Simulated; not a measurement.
# C₃H₆O (singlet): PBE, revPBE, r2SCAN, PBE0, B3LYP, wB97M-V over a series of basis sets

Aim: see how these functionals change with the basis for C₃H₆O (singlet), beside the wave-function levels in the same sets.

Computed with an electronic-structure code, Gaussian basis. Level: all electrons in the functionals.

Plan: PBE, revPBE, r2SCAN, PBE0, B3LYP, wB97M-V, at STO-3G; 6-31G; 6-31G*; cc-pVDZ; cc-pVTZ; cc-pVQZ (not every functional at every point).

22 further runs of the same task are left out: 2 that didn't finish, 20 set aside as unsound or not needed.

## (1) What is computed

The geometry is an MP2(full)/6-31G* stationary point (not a proven minimum).

10 atoms, charge 0, spin multiplicity 1.

Atoms are counted from 1 here; the program's logs count them from 0.

Bond lengths: O1–C2 1.227 Å, C2–C3 1.512 Å, C2–C4 1.512 Å, C3–H5 1.090 Å, C3–H7 1.094 Å, C3–H8 1.094 Å, C4–H6 1.090 Å, C4–H9 1.094 Å, C4–H10 1.094 Å. Angles: O1–C2–C3 121.7°, O1–C2–C4 121.7°, C3–C2–C4 116.5°, C2–C3–H5 109.5°, C2–C3–H7 110.3°, C2–C3–H8 110.3°, H5–C3–H7 109.8°, H5–C3–H8 109.8°, H7–C3–H8 107.2°, C2–C4–H6 109.5°, C2–C4–H9 110.3°, C2–C4–H10 110.3°, H6–C4–H9 109.8°, H6–C4–H10 109.8°, H9–C4–H10 107.2°.

No dispersion term is added; wB97M-V holds VV10 nonlocal correlation. B3LYP takes the VWN-RPA correlation.

## (2) PBE, STO-3G

File in.yaml:

```yaml
crystal:
  periodic: [false, false, false]
  atoms:
    - {symbol: O, position_ang: [0.000000, 0.000000, 1.321709]}
    - {symbol: C, position_ang: [0.000000, 0.000000, 0.095178]}
    - {symbol: C, position_ang: [0.000000, 1.285490, -0.700224]}
    - {symbol: C, position_ang: [0.000000, -1.285490, -0.700224]}
    - {symbol: H, position_ang: [0.000000, 2.134917, -0.017347]}
    - {symbol: H, position_ang: [0.000000, -2.134917, -0.017347]}
    - {symbol: H, position_ang: [-0.881086, 1.331548, -1.347895]}
    - {symbol: H, position_ang: [0.881086, 1.331548, -1.347895]}
    - {symbol: H, position_ang: [0.881086, -1.331548, -1.347895]}
    - {symbol: H, position_ang: [-0.881086, -1.331548, -1.347895]}
basis:
  gaussian: {orbitals: STO-3G}
magnetization: {spin_polarized: true, initial_magnetization: 0}
hamiltonian: {xc: {name: PBE}}
output: {orbitals: {seedname: orbitals}}
```

On the command line:

```console
$ dft run in.yaml --threads 1 --pin off --events-out ev --progress --plain --max-ram 4096MiB --backend cpu
```

Standard output, shortened:

```text
Functional definition: PBE
  name "PBE"
  cite "Perdew, Burke & Ernzerhof, Phys. Rev. Lett. 77, 3865 (1996) doi:10.1103/PhysRevLett.77.3865"
  parent pbe
[...]
366 factors; integrals over basis functions are off by at most 2.8e-5 eV
[...]
mean field -5182.02568353 eV, -190.4359313665 hartree, gradient 1.3e-5 eV, S^2 0.000000; 0 other end points of the search recorded, 0 dependent functions left out
reference -5182.02570356 eV, -190.4359321028 hartree; 16, 16 occupied and 10, 10 virtual orbitals, 366 factors
Total energy: -5182.02570356 eV, -190.4359321028 hartree
```

It took 1.1 s on 1 thread of AMD EPYC 7R13, shared host.

From the report: ⟨S²⟩ of the determinant 0.000 (pure singlet: 0.00).

## (3) PBE, 6-31G

in.yaml: that of step 2 with these lines changed.

```diff
@@ -14,4 +14,3 @@
 basis:
-  gaussian: {orbitals: STO-3G}
-magnetization: {spin_polarized: true, initial_magnetization: 0}
+  gaussian: {orbitals: 6-31G}
 hamiltonian: {xc: {name: PBE}}
```

Launched as before.

Standard output, shortened:

```text
Functional definition: PBE
  name "PBE"
  cite "Perdew, Burke & Ernzerhof, Phys. Rev. Lett. 77, 3865 (1996) doi:10.1103/PhysRevLett.77.3865"
  parent pbe
[...]
648 factors; integrals over basis functions are off by at most 1.9e-4 eV
[...]
mean field -5247.91219850 eV, -192.8572161323 hartree, gradient 2.7e-5 eV, S^2 0.000000; 0 other end points of the search recorded, 0 dependent functions left out
reference -5247.91221666 eV, -192.8572167996 hartree; 16, 16 occupied and 32, 32 virtual orbitals, 648 factors
Total energy: -5247.91221666 eV, -192.8572167996 hartree
```

It took 1 s on 1 thread of AMD EPYC 7R13, shared host.

## (4) PBE, 6-31G*

in.yaml: that of step 3 with these lines changed.

```diff
@@ -14,3 +14,3 @@
 basis:
-  gaussian: {orbitals: 6-31G}
+  gaussian: {orbitals: "6-31G*"}
 hamiltonian: {xc: {name: PBE}}
```

The command is unchanged.

Standard output, shortened:

```text
Functional definition: PBE
  name "PBE"
  cite "Perdew, Burke & Ernzerhof, Phys. Rev. Lett. 77, 3865 (1996) doi:10.1103/PhysRevLett.77.3865"
  parent pbe
[...]
900 factors; their error is unknown
[...]
mean field -5249.27635541 eV, -192.9073479739 hartree, gradient 4.1e-5 eV, S^2 0.000000; 0 other end points of the search recorded, 0 dependent functions left out
reference -5249.27637351 eV, -192.9073486391 hartree; 16, 16 occupied and 56, 56 virtual orbitals, 900 factors
Total energy: -5249.27637351 eV, -192.9073486391 hartree
```

Wall time 1.2 s (1 thread of AMD EPYC 7R13, shared host).

## (5) PBE, cc-pVDZ

in.yaml: that of step 4 with these lines changed.

```diff
@@ -14,3 +14,3 @@
 basis:
-  gaussian: {orbitals: "6-31G*"}
+  gaussian: {orbitals: cc-pVDZ}
 hamiltonian: {xc: {name: PBE}}
```

The command is unchanged.

Standard output, shortened:

```text
Functional definition: PBE
  name "PBE"
  cite "Perdew, Burke & Ernzerhof, Phys. Rev. Lett. 77, 3865 (1996) doi:10.1103/PhysRevLett.77.3865"
  parent pbe
[...]
1023 factors; their error is unknown
[...]
mean field -5249.55058189 eV, -192.9174256114 hartree, gradient 3.1e-5 eV, S^2 0.000000; 0 other end points of the search recorded, 0 dependent functions left out
reference -5249.55061065 eV, -192.9174266680 hartree; 16, 16 occupied and 70, 70 virtual orbitals, 1023 factors
Total energy: -5249.55061065 eV, -192.9174266680 hartree
```

It took 1.4 s on 1 thread of AMD EPYC 7R13, shared host.

## (6) PBE, cc-pVTZ

in.yaml: that of step 5 with these lines changed.

```diff
@@ -14,3 +14,3 @@
 basis:
-  gaussian: {orbitals: cc-pVDZ}
+  gaussian: {orbitals: cc-pVTZ}
 hamiltonian: {xc: {name: PBE}}
```

On the command line:

```console
$ dft run in.yaml --threads 2 --pin off --events-out ev --progress --plain --max-ram 24576MiB --backend cuda --devices 0, --max-vram 18GiB
```

Standard output, shortened:

```text
Functional definition: PBE
  name "PBE"
  cite "Perdew, Burke & Ernzerhof, Phys. Rev. Lett. 77, 3865 (1996) doi:10.1103/PhysRevLett.77.3865"
  parent pbe
[...]
1019 factors; their error is unknown
[...]
mean field -5251.30379136 eV, -192.9818548710 hartree, gradient 5.8e-5 eV, S^2 0.000000; 0 other end points of the search recorded, 0 dependent functions left out
reference -5251.30382641 eV, -192.9818561591 hartree; 16, 16 occupied and 188, 188 virtual orbitals, 1019 factors
Total energy: -5251.30382641 eV, -192.9818561591 hartree
```

It took 18 s on 1 × H100 (card shared with other runs) with 2 threads of AMD EPYC 7R13, shared host; peak host memory 0.76 GiB.

## (7) PBE, cc-pVQZ

in.yaml: that of step 6 with these lines changed.

```diff
@@ -14,3 +14,3 @@
 basis:
-  gaussian: {orbitals: cc-pVTZ}
+  gaussian: {orbitals: cc-pVQZ}
 hamiltonian: {xc: {name: PBE}}
```

Same command.

Standard output, shortened:

```text
Functional definition: PBE
  name "PBE"
  cite "Perdew, Burke & Ernzerhof, Phys. Rev. Lett. 77, 3865 (1996) doi:10.1103/PhysRevLett.77.3865"
  parent pbe
[...]
1086 factors; their error is unknown
[...]
mean field -5251.75820273 eV, -192.9985541807 hartree, gradient 2.5e-5 eV, S^2 0.000000; 0 other end points of the search recorded, 0 dependent functions left out
reference -5251.75824404 eV, -192.9985556987 hartree; 16, 16 occupied and 384, 384 virtual orbitals, 1086 factors
Total energy: -5251.75824404 eV, -192.9985556987 hartree
```

It took 18 s on 1 × H100 (card shared with other runs) with 2 threads of AMD EPYC 7R13, shared host; peak host memory 0.89 GiB.

## (8) revPBE, cc-pVTZ

in.yaml: that of step 7 with these lines changed.

```diff
@@ -14,4 +14,3 @@
 basis:
-  gaussian: {orbitals: cc-pVQZ}
-hamiltonian: {xc: {name: PBE}}
-output: {orbitals: {seedname: orbitals}}
+  gaussian: {orbitals: cc-pVTZ}
+hamiltonian: {xc: {name: revPBE}}
```

The command is unchanged.

Standard output, shortened:

```text
Functional definition: revPBE
  name "revPBE"
  cite "Zhang & Yang, Phys. Rev. Lett. 80, 890 (1998) doi:10.1103/PhysRevLett.80.890"
  cite "Perdew, Burke & Ernzerhof, Phys. Rev. Lett. 77, 3865 (1996) doi:10.1103/PhysRevLett.77.3865"
[...]
1019 factors; their error is unknown
[...]
mean field -5256.34531873 eV, -193.1671275846 hartree, gradient 6.0e-5 eV, S^2 0.000000; 0 other end points of the search recorded, 0 dependent functions left out
reference -5256.34536287 eV, -193.1671292067 hartree; 16, 16 occupied and 188, 188 virtual orbitals, 1019 factors
Total energy: -5256.34536287 eV, -193.1671292067 hartree
```

Run time: 17 s. Hardware: 1 × H100 (card shared with other runs) with 2 threads of AMD EPYC 7R13, shared host; peak host memory 0.76 GiB.

## (9) revPBE, cc-pVQZ

in.yaml: that of step 8 with these lines changed.

```diff
@@ -14,3 +14,3 @@
 basis:
-  gaussian: {orbitals: cc-pVTZ}
+  gaussian: {orbitals: cc-pVQZ}
 hamiltonian: {xc: {name: revPBE}}
```

Same command.

Standard output, shortened:

```text
Functional definition: revPBE
  name "revPBE"
  cite "Zhang & Yang, Phys. Rev. Lett. 80, 890 (1998) doi:10.1103/PhysRevLett.80.890"
  cite "Perdew, Burke & Ernzerhof, Phys. Rev. Lett. 77, 3865 (1996) doi:10.1103/PhysRevLett.77.3865"
[...]
1086 factors; their error is unknown
[...]
mean field -5256.80418456 eV, -193.1839905929 hartree, gradient 2.3e-5 eV, S^2 0.000000; 0 other end points of the search recorded, 0 dependent functions left out
reference -5256.80423589 eV, -193.1839924790 hartree; 16, 16 occupied and 384, 384 virtual orbitals, 1086 factors
Total energy: -5256.80423589 eV, -193.1839924790 hartree
```

Run time: 17 s. Hardware: 1 × H100 (card shared with other runs) with 2 threads of AMD EPYC 7R13, shared host; peak host memory 0.89 GiB.

## (10) r2SCAN, STO-3G

in.yaml: that of step 9 with these lines changed.

```diff
@@ -14,3 +14,4 @@
 basis:
-  gaussian: {orbitals: cc-pVQZ}
-hamiltonian: {xc: {name: revPBE}}
+  gaussian: {orbitals: STO-3G}
+magnetization: {spin_polarized: true, initial_magnetization: 0}
+hamiltonian: {xc: {name: r2SCAN}}
```

On the command line:

```console
$ dft run in.yaml --threads 1 --pin off --events-out ev --progress --plain --max-ram 4096MiB --backend cpu
```

Standard output, shortened:

```text
Functional definition: r2SCAN
  name "r2SCAN"
  cite "Furness, Kaplan, Ning, Perdew & Sun, J. Phys. Chem. Lett. 11, 8208 (2020) doi:10.1021/acs.jpclett.0c02405"
  cite "Furness, Kaplan, Ning, Perdew & Sun, J. Phys. Chem. Lett. 11, 9248 (2020) doi:10.1021/acs.jpclett.0c03077"
  parent r2scan
[...]
366 factors; integrals over basis functions are off by at most 2.8e-5 eV
[...]
mean field -5186.18543223 eV, -190.5887993115 hartree, gradient 1.3e-5 eV, S^2 0.000000; 0 other end points of the search recorded, 0 dependent functions left out
reference -5186.18543782 eV, -190.5887995170 hartree; 16, 16 occupied and 10, 10 virtual orbitals, 366 factors
Total energy: -5186.18543782 eV, -190.5887995170 hartree
```

Run time: 3 s. Hardware: 1 thread of AMD EPYC 7R13, shared host.

From the report: ⟨S²⟩ of the determinant 0.000 (pure singlet: 0.00).

## (11) r2SCAN, 6-31G

in.yaml: that of step 10 with these lines changed.

```diff
@@ -14,4 +14,3 @@
 basis:
-  gaussian: {orbitals: STO-3G}
-magnetization: {spin_polarized: true, initial_magnetization: 0}
+  gaussian: {orbitals: 6-31G}
 hamiltonian: {xc: {name: r2SCAN}}
```

The command is unchanged.

Standard output, shortened:

```text
Functional definition: r2SCAN
  name "r2SCAN"
  cite "Furness, Kaplan, Ning, Perdew & Sun, J. Phys. Chem. Lett. 11, 8208 (2020) doi:10.1021/acs.jpclett.0c02405"
  cite "Furness, Kaplan, Ning, Perdew & Sun, J. Phys. Chem. Lett. 11, 9248 (2020) doi:10.1021/acs.jpclett.0c03077"
  parent r2scan
[...]
648 factors; integrals over basis functions are off by at most 1.9e-4 eV
[...]
mean field -5251.28784122 eV, -192.9812687142 hartree, gradient 5.6e-5 eV, S^2 0.000000; 0 other end points of the search recorded, 0 dependent functions left out
reference -5251.28784693 eV, -192.9812689241 hartree; 16, 16 occupied and 32, 32 virtual orbitals, 648 factors
Total energy: -5251.28784693 eV, -192.9812689241 hartree
```

It took 1.7 s on 1 thread of AMD EPYC 7R13, shared host.

## (12) r2SCAN, 6-31G*

in.yaml: that of step 11 with these lines changed.

```diff
@@ -14,3 +14,3 @@
 basis:
-  gaussian: {orbitals: 6-31G}
+  gaussian: {orbitals: "6-31G*"}
 hamiltonian: {xc: {name: r2SCAN}}
```

Launched as before.

Standard output, shortened:

```text
Functional definition: r2SCAN
  name "r2SCAN"
  cite "Furness, Kaplan, Ning, Perdew & Sun, J. Phys. Chem. Lett. 11, 8208 (2020) doi:10.1021/acs.jpclett.0c02405"
  cite "Furness, Kaplan, Ning, Perdew & Sun, J. Phys. Chem. Lett. 11, 9248 (2020) doi:10.1021/acs.jpclett.0c03077"
  parent r2scan
[...]
900 factors; their error is unknown
[...]
mean field -5252.73390599 eV, -193.0344106144 hartree, gradient 4.0e-5 eV, S^2 0.000000; 0 other end points of the search recorded, 0 dependent functions left out
reference -5252.73391171 eV, -193.0344108245 hartree; 16, 16 occupied and 56, 56 virtual orbitals, 900 factors
Total energy: -5252.73391171 eV, -193.0344108245 hartree
```

Wall time 2.2 s (1 thread of AMD EPYC 7R13, shared host).

## (13) r2SCAN, cc-pVDZ

in.yaml: that of step 12 with these lines changed.

```diff
@@ -14,3 +14,3 @@
 basis:
-  gaussian: {orbitals: "6-31G*"}
+  gaussian: {orbitals: cc-pVDZ}
 hamiltonian: {xc: {name: r2SCAN}}
```

Same command.

Standard output, shortened:

```text
Functional definition: r2SCAN
  name "r2SCAN"
  cite "Furness, Kaplan, Ning, Perdew & Sun, J. Phys. Chem. Lett. 11, 8208 (2020) doi:10.1021/acs.jpclett.0c02405"
  cite "Furness, Kaplan, Ning, Perdew & Sun, J. Phys. Chem. Lett. 11, 9248 (2020) doi:10.1021/acs.jpclett.0c03077"
  parent r2scan
[...]
1023 factors; their error is unknown
[...]
mean field -5253.21871716 eV, -193.0522270962 hartree, gradient 1.5e-5 eV, S^2 0.000000; 0 other end points of the search recorded, 0 dependent functions left out
reference -5253.21872560 eV, -193.0522274063 hartree; 16, 16 occupied and 70, 70 virtual orbitals, 1023 factors
Total energy: -5253.21872560 eV, -193.0522274063 hartree
```

Wall time 2.4 s (1 thread of AMD EPYC 7R13, shared host).

## (14) r2SCAN, cc-pVTZ

in.yaml: that of step 13 with these lines changed.

```diff
@@ -14,3 +14,4 @@
 basis:
-  gaussian: {orbitals: cc-pVDZ}
+  gaussian: {orbitals: cc-pVTZ}
 hamiltonian: {xc: {name: r2SCAN}}
+output: {forces: true}
```

On the command line:

```console
$ dft run in.yaml --threads 2 --pin off --events-out ev --progress --plain --max-ram 24576MiB --backend cuda --devices 0, --max-vram 18GiB
```

Standard output, shortened:

```text
Functional definition: r2SCAN
  name "r2SCAN"
  cite "Furness, Kaplan, Ning, Perdew & Sun, J. Phys. Chem. Lett. 11, 8208 (2020) doi:10.1021/acs.jpclett.0c02405"
  cite "Furness, Kaplan, Ning, Perdew & Sun, J. Phys. Chem. Lett. 11, 9248 (2020) doi:10.1021/acs.jpclett.0c03077"
  parent r2scan
[...]
1019 factors; their error is unknown
[...]
Atom 6 at    -0.881086     1.331548    -1.347895 Å, force     0.057371    -0.019192    -0.000665 eV/Å
Atom 7 at     0.881086     1.331548    -1.347895 Å, force    -0.057371    -0.019192    -0.000665 eV/Å
Atom 8 at     0.881086    -1.331548    -1.347895 Å, force    -0.057371     0.019192    -0.000665 eV/Å
Atom 9 at    -0.881086    -1.331548    -1.347895 Å, force     0.057371     0.019192    -0.000665 eV/Å
Dipole moment:    -0.000000    -0.000000    -0.622686 e Å
```

Wall time 20 s (1 × H100 (card shared with other runs) with 2 threads of AMD EPYC 7R13, shared host); peak host memory 0.78 GiB.

## (15) r2SCAN, cc-pVQZ

in.yaml: that of step 14 with these lines changed.

```diff
@@ -14,4 +14,3 @@
 basis:
-  gaussian: {orbitals: cc-pVTZ}
+  gaussian: {orbitals: cc-pVQZ}
 hamiltonian: {xc: {name: r2SCAN}}
-output: {forces: true}
```

The command is unchanged.

Standard output, shortened:

```text
Functional definition: r2SCAN
  name "r2SCAN"
  cite "Furness, Kaplan, Ning, Perdew & Sun, J. Phys. Chem. Lett. 11, 8208 (2020) doi:10.1021/acs.jpclett.0c02405"
  cite "Furness, Kaplan, Ning, Perdew & Sun, J. Phys. Chem. Lett. 11, 9248 (2020) doi:10.1021/acs.jpclett.0c03077"
  parent r2scan
[...]
1086 factors; their error is unknown
[...]
mean field -5255.29501640 eV, -193.1285296857 hartree, gradient 2.5e-5 eV, S^2 0.000000; 0 other end points of the search recorded, 0 dependent functions left out
reference -5255.29502833 eV, -193.1285301243 hartree; 16, 16 occupied and 384, 384 virtual orbitals, 1086 factors
Total energy: -5255.29502833 eV, -193.1285301243 hartree
```

Wall time 17 s (1 × H100 (card shared with other runs) with 2 threads of AMD EPYC 7R13, shared host); peak host memory 0.89 GiB.

(Part 1 of 3 ends here.)
